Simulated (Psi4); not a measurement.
# UM06-L/cc-pVTZ run of NO2 (nitrogen dioxide)

Aim: the vertical doublet–quartet gap of NO2 (nitrogen dioxide) at UM06-L/cc-pVTZ, from 2 runs. 

Program for the calculation: Psi4 1.11.

2 further runs of the same task are left out: 2 set aside as unsound or not needed.

**What was measured.**

NIST CCCBDB quotes, for the gas: dipole moment 0.32 D.

How close the calculation comes is told below.

## Step 1: The system as given

NO2: 3 atoms, total charge 0, spin state doublet. As SMILES, `[O]N=O`. Geometry: relaxed at PBE0-D4/def2-TZVP.

Bond lengths: O1–N2 1.183 Å, N2–O3 1.183 Å. Angles: O1–N2–O3 134.8°.

## Step 2: Energy and gradient at UM06-L/cc-pVTZ

Contents of input.inp:

```
memory 2200 MB

molecule geom {
  0 2
  O      0.209760    -1.082190     0.000620
  N     -0.265470    -0.009110    -0.145890
  O      0.055690     1.091300     0.145270
  symmetry c1
}

set basis cc-pVTZ
set reference uks
set puream true
set e_convergence 1e-09
set d_convergence 1e-08
set scf_type pk
set dft_radial_points 99
set dft_spherical_points 590
set maxiter 100

result, w = gradient('m06-l', return_wfn=True)
oeprop(w, 'DIPOLE', 'MULLIKEN_CHARGES', 'LOWDIN_CHARGES', title='M06-L')
print_variables()
```

The run is started by

```sh
$ psi4 -i input.inp -o input.out -n 1
```

input.out:

```text
Psi4 1.11 release

gradient() will perform analytic gradient computation.

   => Loading Basis Set <=

    Name: CC-PVTZ
    Role: ORBITAL
    Keyword: BASIS

         ---------------------------------------------------------
                                   SCF
                              UKS Reference
                        1 Threads,   2098 MiB Core
         ---------------------------------------------------------

  ==> Geometry <==

    Molecular point group: c1
    Full point group: Cs

    Geometry (in Angstrom), charge = 0, multiplicity = 2:

       Center              X                  Y                   Z               Mass
    ------------   -----------------  -----------------  -----------------  -----------------
         O            0.171293286341    -1.087194269059     0.000000000000    15.994914619570
         N           -0.316027428179    -0.009545003017    -0.000000000000    14.003074004430
         O            0.105379366779     1.095550636492     0.000000000000    15.994914619570

  Running in c1 symmetry.

  Rotational constants: A =      8.37623  B =      0.44202  C =      0.41986 [cm^-1]
  Rotational constants: A = 251113.09708  B =  13251.45142  C =  12587.21347 [MHz]
  Nuclear repulsion =   65.620562169471725

  Charge       = 0
  Multiplicity = 2
  Electrons    = 23
  Nalpha       = 12
  Nbeta        = 11

  ==> Algorithm <==

  SCF Algorithm Type is PK.
  DIIS enabled.
  MOM disabled.
  Fractional occupation disabled.
  Guess Type is SAD.
  Energy threshold   = 1.00e-09
  Density threshold  = 1.00e-08
  Integral threshold = 1.00e-12

  ==> Primary Basis <==

  Basis Set: CC-PVTZ
    Blend: CC-PVTZ
    Number of shells: 30
    Number of basis functions: 90
    Number of Cartesian functions: 105
    Spherical Harmonics?: true
    Max angular momentum: 3

  ==> DFT Potential <==

   => LibXC <=

    Version 7.1.2

   => Composite Functional: M06-L <=

    M06-L Meta-GGA XC Functional

    Deriv               =              1
    GGA                 =           TRUE
    Meta                =           TRUE

    Exchange Hybrid     =          FALSE
    MP2 Hybrid          =          FALSE

   => Exchange Functionals <=

    1.0000   XC_MGGA_X_M06_L

   => Correlation Functionals <=

    1.0000   XC_MGGA_C_M06_L

   => LibXC Density Thresholds  <==

    XC_MGGA_C_M06_L:  1.00E-12
    XC_MGGA_X_M06_L:  1.00E-15

   => Molecular Quadrature <=

    Radial Scheme          =       TREUTLER
    Pruning Scheme         =           NONE
    Nuclear Scheme         =       TREUTLER

    Blocking Scheme        =         OCTREE
    BS radius alpha        =              1
    Pruning alpha          =              1
    Radial Points          =             99
    Spherical Points       =            590
    Total Points           =         165702
    Total Blocks           =           1300
    Max Points             =            256
    Max Functions          =             90
    Weights Tolerance      =       1.00E-15

  ==> Integral Setup <==

  Using in-core PK algorithm.
   Calculation information:
      Number of atoms:                   3
      Number of AO shells:              30
      Number of primitives:             78
      Number of atomic orbitals:       105
      Number of basis functions:        90

      Integral cutoff                 1.00e-12
      Number of threads:                 1

  Performing in-core PK
  Using 16773120 doubles for integral storage.
  We computed 108255 shell quartets total.
  Whereas there are 108345 unique shell quartets.

  ==> DiskJK: Disk-Based J/K Matrices <==

    J tasked:                  Yes
    K tasked:                   No
    wK tasked:                  No
    Memory [MiB]:              608
    Schwarz Cutoff:          1E-12

  Cached 100.0% of DFT collocation blocks in 0.943 [GiB].

  Minimum eigenvalue in the overlap matrix is 2.3291767541E-03.
  Reciprocal condition number of the overlap matrix is 5.2138242155E-04.
    Using symmetric orthogonalization.

  ==> Pre-Iterations <==

  SCF Guess: Superposition of Atomic Densities via on-the-fly atomic UHF (no occupation information).

   -------------------------
    Irrep   Nso     Nmo
   -------------------------
     A         90      90
   -------------------------
    Total      90      90
   -------------------------

  ==> Iterations <==

                        Total Energy        Delta E     RMS |[F,P]|

   @UKS iter SAD:  -204.94736294385660   -2.04947e+02   0.00000e+00
   @UKS iter   1:  -205.06180947030188   -1.14447e-01   5.19291e-03 ADIIS/DIIS
   @UKS iter   2:  -204.94563619331927    1.16173e-01   8.30936e-03 ADIIS/DIIS
   @UKS iter   3:  -205.11901380662957   -1.73378e-01   1.91389e-03 ADIIS/DIIS
   @UKS iter   4:  -205.12985777600611   -1.08440e-02   1.94522e-04 ADIIS/DIIS
   @UKS iter   5:  -205.12997585142273   -1.18075e-04   3.92486e-05 DIIS
   @UKS iter   6:  -205.12997998794430   -4.13652e-06   8.99491e-06 DIIS
   @UKS iter   7:  -205.12997949038413    4.97560e-07   1.52817e-05 DIIS
   @UKS iter   8:  -205.12998017514636   -6.84762e-07   4.41516e-06 DIIS
   @UKS iter   9:  -205.12998023691424   -6.17679e-08   3.88501e-07 DIIS
   @UKS iter  10:  -205.12998023749191   -5.77671e-10   5.29636e-08 DIIS
   @UKS iter  11:  -205.12998023752252   -3.06102e-11   1.25972e-08 DIIS
   @UKS iter  12:  -205.12998023752422   -1.70530e-12   1.91936e-09 DIIS
  Energy and wave function converged.

  ==> Post-Iterations <==

   Electrons on quadrature grid:
      Nalpha   =   11.9999999897 ; deviation = -1.028e-08
      Nbeta    =   10.9999999851 ; deviation = -1.485e-08
      Ntotal   =   22.9999999749 ; deviation = -2.514e-08

   @Spin Contamination Metric:   2.937568348E-03
   @S^2 Expected:                7.500000000E-01
   @S^2 Observed:                7.529375683E-01
   @S   Expected:                5.000000000E-01
   @S   Observed:                5.000000000E-01

    Orbital Energies [Eh]
    ---------------------

    Alpha Occupied:

       1A    -19.075828     2A    -19.075826     3A    -14.408737
       4A     -1.256969     5A     -1.113413     6A     -0.643502
       7A     -0.536591     8A     -0.535497     9A     -0.535216
      10A     -0.350659    11A     -0.339436    12A     -0.231114

    Alpha Virtual:

      13A     -0.109139    14A      0.188384    15A      0.311463
      16A      0.395289    17A      0.416138    18A      0.425589
      19A      0.478284    20A      0.548925    21A      0.579540
      22A      0.589824    23A      0.613198    24A      0.645059
      25A      0.651380    26A      0.909678    27A      0.910351
      28A      1.063697    29A      1.271382    30A      1.289166
      31A      1.326074    32A      1.442323    33A      1.482549
      34A      1.558465    35A      1.582961    36A      1.738580
      37A      1.969795    38A      2.057662    39A      2.176523
      40A      2.206560    41A      2.211978    42A      2.378419
      43A      2.880632    44A      2.914119    45A      3.239569
      46A      3.616319    47A      3.659165    48A      3.669174
      49A      3.740629    50A      3.762072    51A      3.783851
      52A      3.894098    53A      3.956885    54A      3.975674
      55A      4.201256    56A      4.332143    57A      4.343093
      58A      4.407658    59A      4.495831    60A      4.559032
      61A      4.650937    62A      4.697645    63A      5.124249
      64A      5.166266    65A      5.167816    66A      5.190625
      67A      5.198056    68A      5.501645    69A      5.585606
      70A      5.629486    71A      5.653726    72A      6.033235
      73A      6.235607    74A      6.245218    75A      6.285878
      76A      6.313316    77A      6.421586    78A      6.507814
      79A      6.581337    80A      6.621862    81A      6.658991
      82A      6.989776    83A      6.990703    84A      6.999453
      85A      7.192179    86A      7.355476    87A      7.705482
      88A      7.769630    89A     12.238675    90A     13.816230

    Beta Occupied:

       1A    -19.066575     2A    -19.066571     3A    -14.398947
       4A     -1.236455     5A     -1.089099     6A     -0.613806
       7A     -0.523900     8A     -0.513857     9A     -0.496709
      10A     -0.340808    11A     -0.310266

    Beta Virtual:

      12A     -0.160541    13A     -0.088246    14A      0.200784
      15A      0.315018    16A      0.405065    17A      0.425462
      18A      0.433005    19A      0.480044    20A      0.554817
      21A      0.590316    22A      0.599446    23A      0.628688
      24A      0.656207    25A      0.658284    26A      0.929504
      27A      0.930150    28A      1.070172    29A      1.278026
      30A      1.301161    31A      1.345408    32A      1.453301
      33A      1.505768    34A      1.584962    35A      1.593215
      36A      1.755046    37A      1.975201    38A      2.084317
      39A      2.197574    40A      2.223743    41A      2.231691
      42A      2.408322    43A      2.897009    44A      2.969563
      45A      3.243549    46A      3.633242    47A      3.683082
      48A      3.708533    49A      3.787047    50A      3.804226
      51A      3.809014    52A      3.936298    53A      3.986810
      54A      3.993410    55A      4.245130    56A      4.348991
      57A      4.378556    58A      4.450880    59A      4.528519
      60A      4.586409    61A      4.677346    62A      4.755823
      63A      5.146222    64A      5.192907    65A      5.194103
      66A      5.226741    67A      5.233837    68A      5.541267
      69A      5.606530    70A      5.653499    71A      5.690253
      72A      6.086140    73A      6.271311    74A      6.280278
      75A      6.331975    76A      6.344751    77A      6.454298
      78A      6.531917    79A      6.595119    80A      6.670607
      81A      6.685930    82A      7.008334    83A      7.017560
      84A      7.022867    85A      7.220297    86A      7.388308
      87A      7.756234    88A      7.799108    89A     12.257744
      90A     13.832719

    Final Occupation by Irrep:
              A
    DOCC [    11 ]
    SOCC [     1 ]
    NA   [    12 ]
    NB   [    11 ]

  @UKS Final Energy:  -205.12998023752422

   => Energetics <=

    Nuclear Repulsion Energy =             65.6205621694717252
    One-Electron Energy =                -410.2169091378909229
    Two-Electron Energy =                 163.4355805110610049
    DFT Exchange-Correlation Energy =     -23.9692137801660330
    Empirical Dispersion Energy =           0.0000000000000000
    VV10 Nonlocal Energy =                  0.0000000000000000
    Total Energy =                       -205.1299802375242223

  UHF NO Occupations:
  HONO-2 :   10  A 1.9994484
  HONO-1 :   11  A 1.9994418
  HONO-0 :   12  A 1.0000000
  LUNO+0 :   13  A 0.0005582
  LUNO+1 :   14  A 0.0005516
  LUNO+2 :   15  A 0.0001625
  LUNO+3 :   16  A 0.0000659

Computation Completed

Properties will be evaluated at   0.000000,   0.000000,   0.000000 [a0]

Properties computed using the SCF density matrix

 Multipole Moments:

 ------------------------------------------------------------------------------------
     Multipole            Electronic (a.u.)      Nuclear  (a.u.)        Total (a.u.)
 ------------------------------------------------------------------------------------

 L = 1.  Multiply by 2.5417464519 to convert [e a0] to [Debye]
 Dipole X            :         -0.1127841            0.0022473           -0.1105368
 Dipole Y            :         -0.0034148            0.0000679           -0.0033470
 Dipole Z            :          0.0000000            0.0000000            0.0000000
 Magnitude           :                                                    0.1105875

 ------------------------------------------------------------------------------------

	total time  =         21 seconds =       0.35 minutes

         ------------------------------------------------------------
                                   SCF GRAD
         ------------------------------------------------------------

  ==> Geometry <==

    Molecular point group: c1
    Full point group: Cs

    Geometry (in Angstrom), charge = 0, multiplicity = 2:

       Center              X                  Y                   Z               Mass
    ------------   -----------------  -----------------  -----------------  -----------------
         O            0.171293286341    -1.087194269059     0.000000000000    15.994914619570
         N           -0.316027428179    -0.009545003017    -0.000000000000    14.003074004430
         O            0.105379366779     1.095550636492     0.000000000000    15.994914619570

  Nuclear repulsion =   65.620562169471725

  ==> Basis Set <==

  Basis Set: CC-PVTZ
    Blend: CC-PVTZ
    Number of shells: 30
    Number of basis functions: 90
    Number of Cartesian functions: 105
    Spherical Harmonics?: true
    Max angular momentum: 3

  ==> DirectJKGrad: Integral-Direct SCF Gradients <==

    Gradient:                    1
    J tasked:                  Yes
    K tasked:                   No
    wK tasked:                  No
    Integrals threads:           1
    Schwarz Cutoff:          1E-12

  ==> DFT Potential <==

   => LibXC <=

    Version 7.1.2

   => Composite Functional: M06-L <=

    M06-L Meta-GGA XC Functional

    Deriv               =              1
    GGA                 =           TRUE
    Meta                =           TRUE

    Exchange Hybrid     =          FALSE
    MP2 Hybrid          =          FALSE

   => Exchange Functionals <=

    1.0000   XC_MGGA_X_M06_L

   => Correlation Functionals <=

    1.0000   XC_MGGA_C_M06_L

   => LibXC Density Thresholds  <==

    XC_MGGA_C_M06_L:  1.00E-12
    XC_MGGA_X_M06_L:  1.00E-15

   => Molecular Quadrature <=

    Radial Scheme          =       TREUTLER
    Pruning Scheme         =           NONE
    Nuclear Scheme         =       TREUTLER

    Blocking Scheme        =         OCTREE
    BS radius alpha        =              1
    Pruning alpha          =              1
    Radial Points          =             99
    Spherical Points       =            590
    Total Points           =         165702
    Total Blocks           =           1300
    Max Points             =            256
    Max Functions          =             90
    Weights Tolerance      =       1.00E-15

  -Total Gradient:
     Atom            X                  Y                   Z
    ------   -----------------  -----------------  -----------------
       1       -0.008248626965     0.015927398998     0.000000000000
       2        0.015531592507     0.000463732236    -0.000000000000
       3       -0.007270457010    -0.016390753114    -0.000000000000

	total time  =          5 seconds =       0.08 minutes

Properties will be evaluated at   0.000000,   0.000000,   0.000000 [a0]

Properties computed using the M06-L density matrix

 Multipole Moments:

 ------------------------------------------------------------------------------------
     Multipole            Electronic (a.u.)      Nuclear  (a.u.)        Total (a.u.)
 ------------------------------------------------------------------------------------

 L = 1.  Multiply by 2.5417464519 to convert [e a0] to [Debye]
 Dipole X            :         -0.1127841            0.0022473           -0.1105368
 Dipole Y            :         -0.0034148            0.0000679           -0.0033470
 Dipole Z            :          0.0000000            0.0000000            0.0000000
 Magnitude           :                                                    0.1105875

 ------------------------------------------------------------------------------------
  Mulliken Charges: (a.u.)
   Center  Symbol    Alpha    Beta     Spin     Total
       1     O     4.23700  3.95898  0.27802 -0.19598
       2     N     3.52599  3.08204  0.44395  0.39197
       3     O     4.23701  3.95898  0.27803 -0.19599

   Total alpha = 12.00000, Total beta = 11.00000, Total charge = -0.00000

  Lowdin Charges: (a.u.)
   Center  Symbol    Alpha    Beta     Spin     Total
       1     O     4.09777  3.82376  0.27401  0.07848
       2     N     3.80446  3.35248  0.45198 -0.15695
       3     O     4.09777  3.82376  0.27401  0.07847

  Total alpha = 12.00000, Total beta = 11.00000, Total charge = -0.00000

  Variable Map:
  ----------------------------------------------------------------------------
  "CURRENT ENERGY"              =>    -205.129980237524
  "CURRENT REFERENCE ENERGY"    =>    -205.129980237524
  "DD SOLVATION ENERGY"         =>       0.000000000000
  "DFT FUNCTIONAL TOTAL ENERGY" =>    -205.129980237524
  "DFT TOTAL ENERGY"            =>    -205.129980237524
  "DFT VV10 ENERGY"             =>       0.000000000000
  "DFT XC ENERGY"               =>     -23.969213780166
  "GRID ELECTRONS ALPHA"        =>      11.999999989717
  "GRID ELECTRONS BETA"         =>      10.999999985145
  "GRID ELECTRONS TOTAL"        =>      22.999999974862
  "NUCLEAR REPULSION ENERGY"    =>      65.620562169472
  "ONE-ELECTRON ENERGY"         =>    -410.216909137891
  "PCM POLARIZATION ENERGY"     =>       0.000000000000
  "PE ENERGY"                   =>       0.000000000000
  "SCF ITERATION ENERGY"        =>    -205.129980237524
  "SCF ITERATIONS"              =>      12.000000000000
  "SCF TOTAL ENERGY"            =>    -205.129980237524
  "TWO-ELECTRON ENERGY"         =>     163.435580511061
  "XC GRID RADIAL POINTS"       =>      99.000000000000
  "XC GRID SPHERICAL POINTS"    =>     590.000000000000
  "XC GRID TOTAL POINTS"        =>  165702.000000000000

  Array Variable Map:
  ----------------------------------------------------------------------------
  "CURRENT DIPOLE"              =>      -0.110536835279 ... 0.000000000000 1 by 3
  "CURRENT GRADIENT"            =>      -0.008248626965 ... -0.000000000000 3 by 3
  "DFT TOTAL GRADIENT"          =>      -0.008248626965 ... -0.000000000000 3 by 3
  "M06-L DIPOLE"                =>      -0.110536835279 ... 0.000000000000 1 by 3
  "SCF DIPOLE"                  =>      -0.110536835279 ... 0.000000000000 1 by 3
  "SCF TOTAL ENERGIES"          =>    -204.947362943857 ... -205.129980237524 1 by 13
  "SCF TOTAL GRADIENT"          =>      -0.008248626965 ... -0.000000000000 3 by 3

    Psi4 run time: 0:00:25.70
```

It took 27 s on 1 thread of AMD EPYC 9R45 (Zen 5), shared host; peak memory 1.3 GiB.

(Continued in part 2 of 2.)
